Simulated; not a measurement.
**HSCl (triplet): one geometry, many settings at distance Cl1–H2 along a hydrogen transfer = 1.279 Å**

Aim: run HSCl (triplet) at one geometry under a spread of methods and options, and see what each costs and gives.

The runs use an electronic-structure code, Gaussian basis; the settings change from run to run.

5 further runs of the same task are left out: 5 that didn't finish.

### 1 The geometry

The geometry derives from fragments relaxed apart (PBE0/def2-TZVP) and kept rigid, so it is no stationary point. A hydrogen atom is moved between rigid fragments.

3 atoms, charge 0, spin multiplicity 3.

Atoms are counted from 1 here; the program's logs count them from 0.

Bond lengths: Cl1–H2 1.279 Å.

### 2 CCSD(T) on ROHF/cc-pVDZ

Contents of in.yaml:

```yaml
crystal:
  periodic: [false, false, false]
  atoms:
    - {symbol: Cl, position_ang: [0.000000, 0.000000, -1.421933]}
    - {symbol: H, position_ang: [0.000000, 0.000000, -0.143133]}
    - {symbol: S, position_ang: [0.000000, 0.000000, 1.565067]}
basis:
  gaussian: {orbitals: cc-pVDZ}
magnetization: {spin_polarized: false, initial_magnetization: 2}
correlation: {method: ccsd_t, electrons: outside_noble_gas, diis_vectors: 4}
output: {forces: true}
```

Run with:

```console
$ dft run in.yaml --threads 1 --pin off --events-out ev --progress --plain --max-ram 2393MiB
```

Log:

```text
Functional definition: HF
  name "HF"
  cite "Fock, Z. Phys. 61, 126 (1930) doi:10.1007/BF01340294"
  parent pbe
  exchange = exact_x
  correlation = 0
434 factors; integrals over basis functions are off by at most 1.7e-3 eV
mean field evaluation 1: about -23334.1537 eV, gradient 1.5e1 eV
mean field evaluation 2: about -23334.1552 eV, gradient 1.5e1 eV
mean field evaluation 4: about -23335.1050 eV, gradient 1.3e0 eV
mean field evaluation 8: about -23335.1190 eV, gradient 4.8e-4 eV
mean field evaluation 16: about -23335.1167 eV, gradient 4.1e-1 eV
mean field evaluation 32: about -23335.0490 eV, gradient 1.9e-2 eV
mean field evaluation 64: about -23335.1190 eV, gradient 5.1e-2 eV
mean field evaluation 96: about -23335.1190 eV, gradient 2.5e-6 eV
mean field evaluation 128: about -23331.5156 eV, gradient 4.0e-3 eV
mean field evaluation 160: about -23335.0485 eV, gradient 2.7e-1 eV
mean field evaluation 192: about -23331.3520 eV, gradient 1.1e0 eV
mean field evaluation 224: about -23331.3553 eV, gradient 3.9e-2 eV
mean field evaluation 256: about -23331.5120 eV, gradient 4.8e-1 eV
mean field evaluation 288: about -23335.0441 eV, gradient 9.1e-2 eV
mean field -23335.11897653 eV, -857.5498052758 hartree, gradient 2.5e-6 eV, S^2 2.000000; 8 other end points of the search recorded, 0 dependent functions left out
mean field evaluation 320: about -23335.1912 eV, gradient 7.0e-1 eV
determinant -23335.11897653 eV, -857.5498052758 hartree, with singles and doubles -23342.66760068 eV, -857.8272120965 hartree
determinant -23335.04901994 eV, -857.5472344184 hartree, with singles and doubles -23342.66402931 eV, -857.8270808513 hartree
determinant -23335.11897653 eV, -857.5498052758 hartree, with singles and doubles -23342.66765638 eV, -857.8272141437 hartree
determinant -23335.04901994 eV, -857.5472344184 hartree, with singles and doubles -23342.66395003 eV, -857.8270779378 hartree
10 core orbitals not correlated: weight in the atoms' cores, before any rotation towards them, 1.000 or more for the frozen orbitals, at most 0.000 for the correlated occupied ones
reference -23335.11897653 eV, -857.5498052758 hartree; 8, 6 occupied and 23, 25 virtual orbitals, 434 factors
second order -6.60565214 eV of doubles, -0.08645296 eV of singles
cycle   1  -7.54867485 eV  change    5.0e-6 eV  update   2.5e-6
cycle   2  -7.54867347 eV  change    1.4e-6 eV  update   1.3e-6
cycle   3  -7.54867320 eV  change    2.7e-7 eV  update   7.8e-7
cycle   4  -7.54867400 eV  change   -8.0e-7 eV  update   3.1e-7
cycle   5  -7.54867409 eV  change   -9.0e-8 eV  update   1.6e-7
cycle   6  -7.54867407 eV  change    2.1e-8 eV  update   7.7e-8
cycle   7  -7.54867401 eV  change    5.9e-8 eV  update   3.4e-8
perturbative correction -0.12827549 eV, -0.0047140375 hartree
the calculation of the forces begins
Total energy: -23342.79592604 eV, -857.8319279665 hartree
Atom 0 at     0.000000     0.000000    -1.421933 Å, force     0.000000     0.000000    -2.922921 eV/Å
Atom 1 at     0.000000     0.000000    -0.143133 Å, force    -0.000000     0.000000     0.211115 eV/Å
Atom 2 at     0.000000     0.000000     1.565067 Å, force    -0.000000     0.000000     2.711805 eV/Å
Dipole moment:    -0.000000     0.000000     0.630539 e Å
```

It took 4.1 s on 1 thread of Arm Neoverse V2, shared host.

From the report: correlation -7.6769 eV; T1 0.014; largest double amplitude 0.05.

### 3 MP2 on ROHF/6-31G

Changes to in.yaml since step 2:

```diff
@@ -7,5 +7,4 @@
 basis:
-  gaussian: {orbitals: cc-pVDZ}
+  gaussian: {orbitals: 6-31G}
 magnetization: {spin_polarized: false, initial_magnetization: 2}
-correlation: {method: ccsd_t, electrons: outside_noble_gas, diis_vectors: 4}
-output: {forces: true}
+correlation: {method: mp2, electrons: all}
```

The command is unchanged.

Log:

```text
Functional definition: HF
  name "HF"
  cite "Fock, Z. Phys. 61, 126 (1930) doi:10.1007/BF01340294"
  parent pbe
  exchange = exact_x
  correlation = 0
312 factors; integrals over basis functions are off by at most 2.9e-4 eV
mean field evaluation 1: about -23332.1004 eV, gradient 1.2e1 eV
mean field evaluation 2: about -23332.1022 eV, gradient 1.2e1 eV
mean field evaluation 4: about -23332.9959 eV, gradient 1.0e0 eV
mean field evaluation 8: about -23333.0063 eV, gradient 1.2e-3 eV
mean field evaluation 16: about -23333.0239 eV, gradient 6.5e-1 eV
mean field evaluation 32: about -23333.0062 eV, gradient 2.4e-3 eV
mean field evaluation 64: about -23333.0063 eV, gradient 1.3e-6 eV
mean field -23333.04969288 eV, -857.4737605041 hartree, gradient 8.2e-7 eV, S^2 2.000000; 8 other end points of the search recorded, 0 dependent functions left out
mean field evaluation 96: about -23333.0949 eV, gradient 3.3e-2 eV
reference -23333.04969288 eV, -857.4737605041 hartree; 18, 16 occupied and 10, 12 virtual orbitals, 312 factors
second order -1.99841997 eV of doubles, -0.03054822 eV of singles
Total energy: -23335.07866107 eV, -857.5483237097 hartree
```

Run time: 0.54 s. Hardware: 1 thread of Arm Neoverse V2, shared host.

### 4 MP2 on ROHF/6-31G*

Changes to in.yaml since step 3:

```diff
@@ -7,4 +7,4 @@
 basis:
-  gaussian: {orbitals: 6-31G}
+  gaussian: {orbitals: "6-31G*"}
 magnetization: {spin_polarized: false, initial_magnetization: 2}
-correlation: {method: mp2, electrons: all}
+correlation: {method: mp2, electrons: outside_noble_gas}
```

Same command.

Log:

```text
Functional definition: HF
  name "HF"
  cite "Fock, Z. Phys. 61, 126 (1930) doi:10.1007/BF01340294"
  parent pbe
  exchange = exact_x
  correlation = 0
362 factors; integrals over basis functions are off by at most 8.9e-4 eV
mean field evaluation 1: about -23332.6177 eV, gradient 1.5e1 eV
mean field evaluation 2: about -23332.6311 eV, gradient 1.5e1 eV
mean field evaluation 4: about -23333.6847 eV, gradient 1.2e0 eV
mean field evaluation 8: about -23333.6999 eV, gradient 1.4e-1 eV
mean field evaluation 16: about -23321.8549 eV, gradient 3.7e1 eV
mean field evaluation 32: about -23333.6451 eV, gradient 1.7e-2 eV
mean field evaluation 64: about -23333.6941 eV, gradient 7.3e-1 eV
mean field evaluation 96: about -23333.6351 eV, gradient 1.3e0 eV
mean field -23333.70010193 eV, -857.4976625959 hartree, gradient 8.7e-6 eV, S^2 2.000000; 10 other end points of the search recorded, 0 dependent functions left out
mean field evaluation 128: about -23333.7888 eV, gradient 3.4e-1 eV
mean field evaluation 160: about -23332.7141 eV, gradient 1.1e1 eV
10 core orbitals not correlated: weight in the atoms' cores, before any rotation towards them, 1.000 or more for the frozen orbitals, at most 0.000 for the correlated occupied ones
reference -23333.70010193 eV, -857.4976625959 hartree; 8, 6 occupied and 22, 24 virtual orbitals, 362 factors
second order -5.97177091 eV of doubles, -0.08621677 eV of singles
Total energy: -23339.75808961 eV, -857.7202895370 hartree
```

It took 1.1 s on 1 thread of Arm Neoverse V2, shared host.

### 5 CASSCF(4,5)/def2-mTZVP

Changes to in.yaml since step 4:

```diff
@@ -7,4 +7,5 @@
 basis:
-  gaussian: {orbitals: "6-31G*"}
+  gaussian: {orbitals: def2-mTZVP}
 magnetization: {spin_polarized: false, initial_magnetization: 2}
-correlation: {method: mp2, electrons: outside_noble_gas}
+correlation: {active_space: {window: {electrons: 4, orbitals: 5}}}
+output: {forces: true}
```

Same command.

Log:

```text
Functional definition: HF
  name "HF"
  cite "Fock, Z. Phys. 61, 126 (1930) doi:10.1007/BF01340294"
  parent pbe
  exchange = exact_x
  correlation = 0
414 factors; integrals over basis functions are off by at most 7.5e-4 eV
mean field evaluation 1: about -23333.9947 eV, gradient 1.5e1 eV
mean field evaluation 2: about -23333.9955 eV, gradient 1.5e1 eV
mean field evaluation 4: about -23335.0552 eV, gradient 1.3e0 eV
mean field evaluation 8: about -23335.0675 eV, gradient 8.8e-4 eV
mean field evaluation 16: about -23334.9844 eV, gradient 4.4e-2 eV
mean field evaluation 32: about -23334.9878 eV, gradient 4.3e-1 eV
mean field evaluation 64: about -23334.9756 eV, gradient 1.2e0 eV
mean field -23335.06745907 eV, -857.5479120440 hartree, gradient 2.1e-6 eV, S^2 2.000000; 8 other end points of the search recorded, 0 dependent functions left out
reference -23335.06745907 eV, -857.5479120440 hartree; 18, 16 occupied and 29, 31 virtual orbitals, 414 factors
state -23335.77136005 eV, -857.5737799278 hartree
1 active orbitals were swapped for others, from the solution at -23335.51793355 eV, -857.5644666756 hartree to that at -23335.77136005 eV, -857.5737799278 hartree; typed "places" are swapped only where nearly empty or full, and so, without "given_window_search", are "orbital_numbers", "shells" and a window whose orbitals a file names under [Active]
the orbitals are reached from a further start. From the first start the search ends at -23335.49290491 eV, -857.5635468903 hartree
the calculation of the forces begins
Total energy: -23335.77136005 eV, -857.5737799278 hartree
Atom 0 at     0.000000     0.000000    -1.421933 Å, force    -0.000000     0.000000    -2.905439 eV/Å
Atom 1 at     0.000000     0.000000    -0.143133 Å, force     0.000000    -0.000000    -0.354969 eV/Å
Atom 2 at     0.000000     0.000000     1.565067 Å, force    -0.000000     0.000000     3.260408 eV/Å
Dipole moment:     0.000000    -0.000000     0.666237 e Å
```

It took 4.3 s on 1 thread of Arm Neoverse V2, shared host.

From the report: 100 determinants; active occupations 1.98, 1.00, 1.00, 0.01, 0.01.

### 6 MP2 on UHF/cc-pVDZ

Contents of in.yaml:

```yaml
crystal:
  periodic: [false, false, false]
  atoms:
    - {symbol: Cl, position_ang: [0.000000, 0.000000, -1.421933]}
    - {symbol: H, position_ang: [0.000000, 0.000000, -0.143133]}
    - {symbol: S, position_ang: [0.000000, 0.000000, 1.565067]}
basis:
  gaussian: {orbitals: cc-pVDZ}
magnetization: {spin_polarized: true, initial_magnetization: 2}
correlation: {method: mp2, electrons: outside_noble_gas}
```

The command is unchanged.

Log:

```text
Functional definition: HF
  name "HF"
  cite "Fock, Z. Phys. 61, 126 (1930) doi:10.1007/BF01340294"
  parent pbe
  exchange = exact_x
  correlation = 0
434 factors; integrals over basis functions are off by at most 1.7e-3 eV
mean field evaluation 1: about -23334.2949 eV, gradient 9.3e0 eV
mean field evaluation 2: about -23334.2971 eV, gradient 9.3e0 eV
mean field evaluation 4: about -23335.1665 eV, gradient 1.4e0 eV
mean field evaluation 8: about -23335.1959 eV, gradient 4.6e-4 eV
mean field evaluation 16: about -23335.2512 eV, gradient 6.0e-3 eV
mean field evaluation 32: about -23335.1907 eV, gradient 7.4e-1 eV
mean field -23335.25133851 eV, -857.5546694886 hartree, gradient 4.0e-6 eV, S^2 2.010555; 6 other end points of the search recorded, 0 dependent functions left out
10 core orbitals not correlated: weight in the atoms' cores, before any rotation towards them, 1.000 or more for the frozen orbitals, at most 0.000 for the correlated occupied ones
reference -23335.25133851 eV, -857.5546694886 hartree; 8, 6 occupied and 23, 25 virtual orbitals, 434 factors
second order -6.53681223 eV of doubles, -0.00000000 eV of singles
Total energy: -23341.78815074 eV, -857.7948929074 hartree
```

It took 0.66 s on 1 thread of Arm Neoverse V2, shared host.

From the report: ⟨S²⟩ of the determinant 2.011 (pure triplet: 2.00).

### 7 MP2 on ROHF/6-31++G**

Changes to in.yaml since step 6:

```diff
@@ -7,4 +7,5 @@
 basis:
-  gaussian: {orbitals: cc-pVDZ}
-magnetization: {spin_polarized: true, initial_magnetization: 2}
+  gaussian: {orbitals: "6-31++G**"}
+magnetization: {spin_polarized: false, initial_magnetization: 2}
 correlation: {method: mp2, electrons: outside_noble_gas}
+accuracy: high
```

The command is unchanged.

Log:

```text
Functional definition: HF
  name "HF"
  cite "Fock, Z. Phys. 61, 126 (1930) doi:10.1007/BF01340294"
  parent pbe
  exchange = exact_x
  correlation = 0
860 factors; integrals over basis functions are off by at most 3.9e-9 eV
mean field evaluation 1: about -23332.8799 eV, gradient 1.5e1 eV
mean field evaluation 2: about -23332.8888 eV, gradient 1.5e1 eV
mean field evaluation 4: about -23333.9660 eV, gradient 1.3e0 eV
mean field evaluation 8: about -23333.9791 eV, gradient 2.4e-2 eV
mean field evaluation 16: about -23322.0225 eV, gradient 3.7e1 eV
mean field evaluation 32: about -23333.8789 eV, gradient 1.6e-2 eV
mean field evaluation 64: about -23333.9731 eV, gradient 8.7e-1 eV
mean field evaluation 96: about -23333.8790 eV, gradient 1.3e-8 eV
mean field -23333.97908991 eV, -857.5079152152 hartree, gradient 1.9e-8 eV, S^2 2.000000; 10 other end points of the search recorded, 0 dependent functions left out
mean field evaluation 128: about -23333.8981 eV, gradient 3.9e0 eV
mean field evaluation 160: about -23334.1139 eV, gradient 1.1e-1 eV
10 core orbitals not correlated: weight in the atoms' cores, before any rotation towards them, 1.000 or more for the frozen orbitals, at most 0.000 for the correlated occupied ones
reference -23333.97908991 eV, -857.5079152152 hartree; 8, 6 occupied and 34, 36 virtual orbitals, 860 factors
second order -6.28122579 eV of doubles, -0.08861347 eV of singles
Total energy: -23340.34892917 eV, -857.7420024903 hartree
```

Run time: 2.5 s. Hardware: 1 thread of Arm Neoverse V2, shared host.

### 8 NEVPT2(6,8)/cc-pVDZ

Changes to in.yaml since step 7:

```diff
@@ -7,5 +7,5 @@
 basis:
-  gaussian: {orbitals: "6-31++G**"}
+  gaussian: {orbitals: cc-pVDZ}
 magnetization: {spin_polarized: false, initial_magnetization: 2}
-correlation: {method: mp2, electrons: outside_noble_gas}
-accuracy: high
+correlation: {method: sc_nevpt2, electrons: valence, active_space: {window: {electrons: 6, orbitals: 8}, states: [{multiplicity: 3, weights: [1, 1, 0.5]}, {multiplicity: 5, weights: [1]}]}}
+scf: {lower_state_search: off}
```

Same command.

Log:

```text
Functional definition: HF
  name "HF"
  cite "Fock, Z. Phys. 61, 126 (1930) doi:10.1007/BF01340294"
  parent pbe
  exchange = exact_x
  correlation = 0
these checks for a lower state are left out or cut short: stability, starts, cluster_reference, orbital_swaps, neighbouring_geometries, increment
751 factors; integrals over basis functions are off by at most 1.7e-7 eV
mean field evaluation 1: about -23334.1537 eV, gradient 1.5e1 eV
mean field evaluation 2: about -23334.1552 eV, gradient 1.5e1 eV
mean field evaluation 4: about -23335.1052 eV, gradient 1.3e0 eV
mean field evaluation 8: about -23335.1190 eV, gradient 4.8e-4 eV
mean field -23335.11900066 eV, -857.5498061626 hartree, gradient 2.5e-6 eV, S^2 2.000000; 0 other end points of the search recorded, 0 dependent functions left out
reference -23335.11900066 eV, -857.5498061626 hartree; 18, 16 occupied and 23, 25 virtual orbitals, 751 factors
state -23336.42935605 eV, -857.5979608350 hartree
state -23336.35916435 eV, -857.5953813376 hartree
state -23336.24209130 eV, -857.5910789823 hartree
state -23336.42935605 eV, -857.5979608350 hartree; corrected -23341.93540340 eV, -857.8003043431 hartree
state -23336.35916435 eV, -857.5953813376 hartree; corrected -23341.86114478 eV, -857.7975753890 hartree
state -23336.24209130 eV, -857.5910789823 hartree; corrected -23341.85544453 eV, -857.7973659086 hartree
state -23326.44430377 eV, -857.2310169317 hartree
state -23326.44430377 eV, -857.2310169317 hartree; corrected -23332.19711470 eV, -857.4424288341 hartree
Total energy: -23339.12039576 eV, -857.6968547201 hartree
Checks for a lower state left out: stability, starts, cluster_reference, orbital_swaps, neighbouring_geometries, increment
```

Run time: 12 s. Hardware: 1 thread of Arm Neoverse V2, shared host.

From the report: 780 determinants; active occupations (of the averaged states) 1.98, 1.28, 1.28, 1.14, 0.29, 0.01, 0.01, 0.01.

### 9 All runs side by side

Where basis and cores are those of an earlier UCCSDT(Q)/cc-pVDZ run (-23342.8248 eV), and the state is the same kind, the miss against it is given.

```
                                       level         correlated  functions  energy (eV)  from UCCSDT(Q) (meV)    time
                     CCSD(T) on ROHF/cc-pVDZ  outside noble gas         41  -23342.7959                  28.9   4.1 s
                           MP2 on ROHF/6-31G                all         28  -23335.0787                        0.54 s
                          MP2 on ROHF/6-31G*  outside noble gas         40  -23339.7581                         1.1 s
                      CASSCF(4,5)/def2-mTZVP                            47  -23335.7714                         4.3 s
                          MP2 on UHF/cc-pVDZ  outside noble gas         41  -23341.7882                1036.7  0.66 s
                       MP2 on ROHF/6-31++G**  outside noble gas         52  -23340.3489                         2.5 s
NEVPT2(6,8)/cc-pVDZ (mean of several states)            valence         41  -23339.1204                          12 s
```

### 10 Summary of results

| quantity | value |
| --- | --- |
| runs | 7 |
| quickest | MP2 on ROHF/6-31G, 0.54 s |
| slowest | NEVPT2(6,8)/cc-pVDZ (mean of several states), 12 s |

In words: Total energies in different bases, with other cores or another treatment of relativity can't be set against each other. NEVPT2(6,8)/cc-pVDZ (mean of several states) took 22 times as long as MP2 on ROHF/6-31G; the jobs differ in more than the method. Among the correlated runs with a miss given, it spans +29 to +1037 meV.
